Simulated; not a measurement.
# SiPH (singlet): PBE0, B3LYP, wB97M-V over a scan of the scale of all distances, 6-31G, part 3 of 3

Gaussian basis; 6-31G, all electrons in the functionals. The steps go on from the part before.

## (22) wB97M-V, 1.500

in.yaml

```yaml
crystal:
  periodic: [false, false, false]
  atoms:
    - {symbol: Si, position_ang: [0.000000, 0.000000, 0.230700]}
    - {symbol: P, position_ang: [0.000000, 0.000000, -2.685900]}
    - {symbol: H, position_ang: [0.000000, 0.000000, 2.455200]}
basis:
  gaussian: {orbitals: 6-31G}
magnetization: {spin_polarized: true, initial_magnetization: 0}
hamiltonian: {xc: {name: wB97M-V}}
output: {forces: true, orbitals: {seedname: orbitals}}
```

The run is started by

```bash
> dft run in.yaml --threads 1 --pin off --events-out ev --progress --plain --max-ram 2393MiB
```

What it wrote:

```text
Functional definition: wB97M-V
  name "wB97M-V"
  cite "Mardirossian & Head-Gordon, J. Chem. Phys. 144, 214110 (2016) doi:10.1063/1.4952647"
  cite "Becke, J. Chem. Phys. 107, 8554 (1997) doi:10.1063/1.475007"
  cite "Vydrov & Van Voorhis, J. Chem. Phys. 133, 244103 (2010) doi:10.1063/1.3521275"
  # Of w^i u^j: cxij and so on, Table III.
  parameter omega = 0.3/bohr
  parameter cx = 0.15
  parameter cx01 = 1.007
  parameter cx10 = 0.259
  parameter css00 = 0.443
  parameter css04 = -1.437
  parameter css10 = -4.535
  parameter css20 = -3.390
  parameter css43 = 4.278
  parameter cos00 = 1.000
  parameter cos10 = 1.358
  parameter cos20 = 2.924
  parameter cos21 = -8.812
  parameter cos60 = -1.390
  parameter cos61 = 9.142
  parameter b = 6.0
  parameter c = 0.01
  gx(w, u) = 1 - cx + cx01*u + cx10*w
  gss(w, u) = css00 + css04*u^4 + css10*w + css20*w^2 + css43*w^4*u^3
  gos(w, u) = cos00 + cos10*w + (cos20 + cos21*u)*w^2 + (cos60 + cos61*u)*w^6
  exchange = spin_sum(e_x_unif_sr(omega)*gx(b97_w, b97_u_x)) + cx*exact_x_sr(omega) + exact_x_lr(omega)
  correlation = spin_sum(e_c_pw_mod_same_spin*gss(b97_w, b97_u_same))
      + integral(e_c_pw_mod_opposite_spin*gos(b97_w_opposite, b97_u_opposite)) + vv10(b, c)
312 factors; integrals over basis functions are off by at most 1.8e-4 eV
131 factors; integrals over basis functions are off by at most 6.5e-6 eV
mean field evaluation 1: about -17166.3077 eV, gradient 2.1e1 eV
mean field evaluation 2: about -17129.6203 eV, gradient 5.4e1 eV
mean field evaluation 4: about -17171.9021 eV, gradient 1.8e0 eV
mean field evaluation 8: about -17171.9430 eV, gradient 2.8e-1 eV
mean field evaluation 16: about -17171.9440 eV, gradient 7.2e-5 eV
mean field evaluation 32: about -17172.5988 eV, gradient 6.1e-1 eV
mean field evaluation 64: about -17172.0267 eV, gradient 3.3e-1 eV
mean field evaluation 96: about -17172.6124 eV, gradient 1.2e-4 eV
mean field evaluation 128: about -17171.7133 eV, gradient 4.5e0 eV
mean field -17172.70715021 eV, -631.0853476911 hartree, gradient 3.1e-6 eV, S^2 1.879216; 13 other end points of the search recorded, 0 dependent functions left out
the calculation of the forces begins
reference -17172.70718370 eV, -631.0853489219 hartree; 15, 15 occupied and 13, 13 virtual orbitals, 312 factors
Total energy: -17172.70718370 eV, -631.0853489219 hartree
Atom 0 at     0.000000     0.000000     0.230700 Å, force    -0.000000    -0.000000    -0.111781 eV/Å
Atom 1 at     0.000000     0.000000    -2.685900 Å, force    -0.000000    -0.000000     1.498701 eV/Å
Atom 2 at     0.000000     0.000000     2.455200 Å, force     0.000000     0.000000    -1.386919 eV/Å
Dipole moment:    -0.000000    -0.000000     0.135955 e Å
```

Run time: 28 s. Hardware: 1 thread of Arm Neoverse V2, shared host.

From the report: ⟨S²⟩ of the determinant 1.879 (pure singlet: 0.00). The determinant is far from a pure spin state, so its energy mixes those of several spin states (harmless only where they are near-degenerate, as at dissociation).

From 1.000: +4.468 eV.

## (23) wB97M-V, 1.729

in.yaml

```yaml
crystal:
  periodic: [false, false, false]
  atoms:
    - {symbol: Si, position_ang: [0.000000, 0.000000, 0.265920]}
    - {symbol: P, position_ang: [0.000000, 0.000000, -3.095947]}
    - {symbol: H, position_ang: [0.000000, 0.000000, 2.830027]}
basis:
  gaussian: {orbitals: 6-31G}
magnetization: {spin_polarized: true, initial_magnetization: 0}
hamiltonian: {xc: {name: wB97M-V}}
output: {orbitals: {seedname: orbitals}}
```

Same command.

What it wrote:

```text
Functional definition: wB97M-V
  name "wB97M-V"
  cite "Mardirossian & Head-Gordon, J. Chem. Phys. 144, 214110 (2016) doi:10.1063/1.4952647"
  cite "Becke, J. Chem. Phys. 107, 8554 (1997) doi:10.1063/1.475007"
  cite "Vydrov & Van Voorhis, J. Chem. Phys. 133, 244103 (2010) doi:10.1063/1.3521275"
  # Of w^i u^j: cxij and so on, Table III.
  parameter omega = 0.3/bohr
  parameter cx = 0.15
  parameter cx01 = 1.007
  parameter cx10 = 0.259
  parameter css00 = 0.443
  parameter css04 = -1.437
  parameter css10 = -4.535
  parameter css20 = -3.390
  parameter css43 = 4.278
  parameter cos00 = 1.000
  parameter cos10 = 1.358
  parameter cos20 = 2.924
  parameter cos21 = -8.812
  parameter cos60 = -1.390
  parameter cos61 = 9.142
  parameter b = 6.0
  parameter c = 0.01
  gx(w, u) = 1 - cx + cx01*u + cx10*w
  gss(w, u) = css00 + css04*u^4 + css10*w + css20*w^2 + css43*w^4*u^3
  gos(w, u) = cos00 + cos10*w + (cos20 + cos21*u)*w^2 + (cos60 + cos61*u)*w^6
  exchange = spin_sum(e_x_unif_sr(omega)*gx(b97_w, b97_u_x)) + cx*exact_x_sr(omega) + exact_x_lr(omega)
  correlation = spin_sum(e_c_pw_mod_same_spin*gss(b97_w, b97_u_same))
      + integral(e_c_pw_mod_opposite_spin*gos(b97_w_opposite, b97_u_opposite)) + vv10(b, c)
312 factors; integrals over basis functions are off by at most 1.2e-4 eV
132 factors; integrals over basis functions are off by at most 1.2e-5 eV
mean field evaluation 1: about -17162.6417 eV, gradient 2.2e1 eV
mean field evaluation 2: about -17110.9776 eV, gradient 5.3e1 eV
mean field evaluation 4: about -17169.5899 eV, gradient 3.9e0 eV
mean field evaluation 8: about -17169.7935 eV, gradient 1.4e-1 eV
mean field evaluation 16: about -17169.7937 eV, gradient 3.4e-5 eV
mean field evaluation 32: about -17171.0712 eV, gradient 5.0e-1 eV
mean field evaluation 64: about -17171.5779 eV, gradient 1.0e0 eV
mean field evaluation 96: about -17171.8797 eV, gradient 3.0e-6 eV
mean field -17171.87972802 eV, -631.0549404866 hartree, gradient 2.7e-6 eV, S^2 2.875930; 6 other end points of the search recorded, 0 dependent functions left out
reference -17171.87976167 eV, -631.0549417231 hartree; 15, 15 occupied and 13, 13 virtual orbitals, 312 factors
Total energy: -17171.87976167 eV, -631.0549417231 hartree
```

It took 19 s on 1 thread of Arm Neoverse V2, shared host.

From the report: ⟨S²⟩ of the determinant 2.876 (pure singlet: 0.00). The determinant is far from a pure spin state, so its energy mixes those of several spin states (harmless only where they are near-degenerate, as at dissociation).

From 1.000: +5.295 eV.

## (24) wB97M-V, 2.030

in.yaml

```yaml
crystal:
  periodic: [false, false, false]
  atoms:
    - {symbol: Si, position_ang: [0.000000, 0.000000, 0.312214]}
    - {symbol: P, position_ang: [0.000000, 0.000000, -3.634918]}
    - {symbol: H, position_ang: [0.000000, 0.000000, 3.322704]}
basis:
  gaussian: {orbitals: 6-31G}
magnetization: {spin_polarized: true, initial_magnetization: 0}
hamiltonian: {xc: {name: wB97M-V}}
output: {forces: true, orbitals: {seedname: orbitals}}
```

Launched as before.

What it wrote:

```text
Functional definition: wB97M-V
  name "wB97M-V"
  cite "Mardirossian & Head-Gordon, J. Chem. Phys. 144, 214110 (2016) doi:10.1063/1.4952647"
  cite "Becke, J. Chem. Phys. 107, 8554 (1997) doi:10.1063/1.475007"
  cite "Vydrov & Van Voorhis, J. Chem. Phys. 133, 244103 (2010) doi:10.1063/1.3521275"
  # Of w^i u^j: cxij and so on, Table III.
  parameter omega = 0.3/bohr
  parameter cx = 0.15
  parameter cx01 = 1.007
  parameter cx10 = 0.259
  parameter css00 = 0.443
  parameter css04 = -1.437
  parameter css10 = -4.535
  parameter css20 = -3.390
  parameter css43 = 4.278
  parameter cos00 = 1.000
  parameter cos10 = 1.358
  parameter cos20 = 2.924
  parameter cos21 = -8.812
  parameter cos60 = -1.390
  parameter cos61 = 9.142
  parameter b = 6.0
  parameter c = 0.01
  gx(w, u) = 1 - cx + cx01*u + cx10*w
  gss(w, u) = css00 + css04*u^4 + css10*w + css20*w^2 + css43*w^4*u^3
  gos(w, u) = cos00 + cos10*w + (cos20 + cos21*u)*w^2 + (cos60 + cos61*u)*w^6
  exchange = spin_sum(e_x_unif_sr(omega)*gx(b97_w, b97_u_x)) + cx*exact_x_sr(omega) + exact_x_lr(omega)
  correlation = spin_sum(e_c_pw_mod_same_spin*gss(b97_w, b97_u_same))
      + integral(e_c_pw_mod_opposite_spin*gos(b97_w_opposite, b97_u_opposite)) + vv10(b, c)
312 factors; integrals over basis functions are off by at most 2.4e-4 eV
132 factors; integrals over basis functions are off by at most 1.3e-5 eV
mean field evaluation 1: about -17163.0472 eV, gradient 1.5e1 eV
mean field evaluation 2: about -17093.7900 eV, gradient 5.9e1 eV
mean field evaluation 4: about -17166.6486 eV, gradient 1.1e1 eV
mean field evaluation 8: about -17168.0518 eV, gradient 8.3e-1 eV
mean field evaluation 16: about -17168.0653 eV, gradient 2.7e-4 eV
mean field evaluation 32: about -17170.0133 eV, gradient 4.0e-1 eV
mean field evaluation 64: about -17170.7490 eV, gradient 1.4e-2 eV
mean field evaluation 96: about -17171.6219 eV, gradient 2.8e-4 eV
mean field evaluation 128: about -17171.6119 eV, gradient 2.1e-1 eV
mean field -17171.62186952 eV, -631.0454643615 hartree, gradient 1.0e-6 eV, S^2 2.983279; 6 other end points of the search recorded, 0 dependent functions left out
the calculation of the forces begins
reference -17171.62190446 eV, -631.0454656456 hartree; 15, 15 occupied and 13, 13 virtual orbitals, 312 factors
Total energy: -17171.62190446 eV, -631.0454656456 hartree
Atom 0 at     0.000000     0.000000     0.312214 Å, force    -0.000000    -0.000000    -0.042680 eV/Å
Atom 1 at     0.000000     0.000000    -3.634918 Å, force    -0.000000     0.000000     0.141260 eV/Å
Atom 2 at     0.000000     0.000000     3.322704 Å, force     0.000000     0.000000    -0.098580 eV/Å
Dipole moment:     0.000000     0.000000     0.021373 e Å
```

Run time: 39 s. Hardware: 1 thread of Arm Neoverse V2, shared host.

From the report: ⟨S²⟩ of the determinant 2.983 (pure singlet: 0.00). The determinant is far from a pure spin state, so its energy mixes those of several spin states (harmless only where they are near-degenerate, as at dissociation).

From 1.000: +5.553 eV.

## (25) wB97M-V, 2.396

in.yaml

```yaml
crystal:
  periodic: [false, false, false]
  atoms:
    - {symbol: Si, position_ang: [0.000000, 0.000000, 0.368505]}
    - {symbol: P, position_ang: [0.000000, 0.000000, -4.290278]}
    - {symbol: H, position_ang: [0.000000, 0.000000, 3.921773]}
basis:
  gaussian: {orbitals: 6-31G}
magnetization: {spin_polarized: true, initial_magnetization: 0}
hamiltonian: {xc: {name: wB97M-V}}
output: {forces: true, orbitals: {seedname: orbitals}}
```

Same command.

What it wrote:

```text
Functional definition: wB97M-V
  name "wB97M-V"
  cite "Mardirossian & Head-Gordon, J. Chem. Phys. 144, 214110 (2016) doi:10.1063/1.4952647"
  cite "Becke, J. Chem. Phys. 107, 8554 (1997) doi:10.1063/1.475007"
  cite "Vydrov & Van Voorhis, J. Chem. Phys. 133, 244103 (2010) doi:10.1063/1.3521275"
  # Of w^i u^j: cxij and so on, Table III.
  parameter omega = 0.3/bohr
  parameter cx = 0.15
  parameter cx01 = 1.007
  parameter cx10 = 0.259
  parameter css00 = 0.443
  parameter css04 = -1.437
  parameter css10 = -4.535
  parameter css20 = -3.390
  parameter css43 = 4.278
  parameter cos00 = 1.000
  parameter cos10 = 1.358
  parameter cos20 = 2.924
  parameter cos21 = -8.812
  parameter cos60 = -1.390
  parameter cos61 = 9.142
  parameter b = 6.0
  parameter c = 0.01
  gx(w, u) = 1 - cx + cx01*u + cx10*w
  gss(w, u) = css00 + css04*u^4 + css10*w + css20*w^2 + css43*w^4*u^3
  gos(w, u) = cos00 + cos10*w + (cos20 + cos21*u)*w^2 + (cos60 + cos61*u)*w^6
  exchange = spin_sum(e_x_unif_sr(omega)*gx(b97_w, b97_u_x)) + cx*exact_x_sr(omega) + exact_x_lr(omega)
  correlation = spin_sum(e_c_pw_mod_same_spin*gss(b97_w, b97_u_same))
      + integral(e_c_pw_mod_opposite_spin*gos(b97_w_opposite, b97_u_opposite)) + vv10(b, c)
313 factors; integrals over basis functions are off by at most 2.4e-4 eV
132 factors; integrals over basis functions are off by at most 2.9e-5 eV
mean field evaluation 1: about -17158.4267 eV, gradient 1.6e1 eV
mean field evaluation 2: about -17070.4302 eV, gradient 6.0e1 eV
mean field evaluation 4: about -17151.6248 eV, gradient 3.4e1 eV
mean field evaluation 8: about -17166.4804 eV, gradient 1.6e0 eV
mean field evaluation 16: about -17167.7648 eV, gradient 3.0e0 eV
mean field evaluation 32: about -17170.6987 eV, gradient 2.5e-3 eV
mean field evaluation 64: about -17171.5407 eV, gradient 2.8e-5 eV
mean field evaluation 96: about -17166.5985 eV, gradient 5.8e-1 eV
mean field -17171.54070660 eV, -631.0424816793 hartree, gradient 2.3e-8 eV, S^2 2.998319; 5 other end points of the search recorded, 0 dependent functions left out
the calculation of the forces begins
reference -17171.54074333 eV, -631.0424830291 hartree; 15, 15 occupied and 13, 13 virtual orbitals, 313 factors
Total energy: -17171.54074333 eV, -631.0424830291 hartree
Atom 0 at     0.000000     0.000000     0.368505 Å, force     0.000000     0.000000    -0.011191 eV/Å
Atom 1 at     0.000000     0.000000    -4.290278 Å, force     0.000000    -0.000000     0.036371 eV/Å
Atom 2 at     0.000000     0.000000     3.921773 Å, force    -0.000000    -0.000000    -0.025180 eV/Å
Dipole moment:     0.000000     0.000000     0.009497 e Å
```

Wall time 39 s (1 thread of Arm Neoverse V2, shared host).

From the report: ⟨S²⟩ of the determinant 2.998 (pure singlet: 0.00). The determinant is far from a pure spin state, so its energy mixes those of several spin states (harmless only where they are near-degenerate, as at dissociation).

From 1.000: +5.634 eV.

## (26) Against the wave-function levels

The yardstick is full CI for this spin, exact in this basis with these frozen cores. It comes from earlier runs at the same points. Energies in eV, counted from 1.000; blanks weren't run or aren't comparable.

```csv
level,0.891,1.000,1.099,1.324,1.500,1.729,2.030,2.396
FCI,2.254,0.000,-0.099,1.786,3.311,4.356,4.576,4.616
PBE0,1.886,0.000,0.237,2.576,4.183,5.096,5.417,5.518
B3LYP,1.920,0.000,0.179,2.489,4.022,5.005,5.546,5.657
wB97M-V,1.776,0.000,0.328,2.887,4.468,5.295,5.553,5.634
```

Largest miss and mean time a point (FCI took 3.7 min a point; shared hosts):

```csv
level,largest miss (eV),where,time a point
PBE0,+0.902,2.396,3.4 s
B3LYP,+1.041,2.396,6.2 s
wB97M-V,+1.157,1.500,19 s
```

## (27) What came out

The summary covers parts 1 to 3.

| quantity | value |
| --- | --- |
| span of the FCI curve | 4.715 eV |
| largest miss, PBE0 | +0.902 eV (2.396) |
| largest miss, B3LYP | +1.041 eV (2.396) |
| largest miss, wB97M-V | +1.157 eV (1.500) |

Of the functionals, PBE0 keep the smallest largest miss at the points compared (at most 0.902 eV) and wB97M-V strays most (1.157 eV, at 1.500). PBE0, B3LYP, wB97M-V clearly break the spin symmetry at some points (⟨S²⟩ up to 3.00 above the pure value), so energy there is bought with a mixed spin. Functionals and the yardstick converge differently with the basis, so part of each miss in 6-31G is the basis.
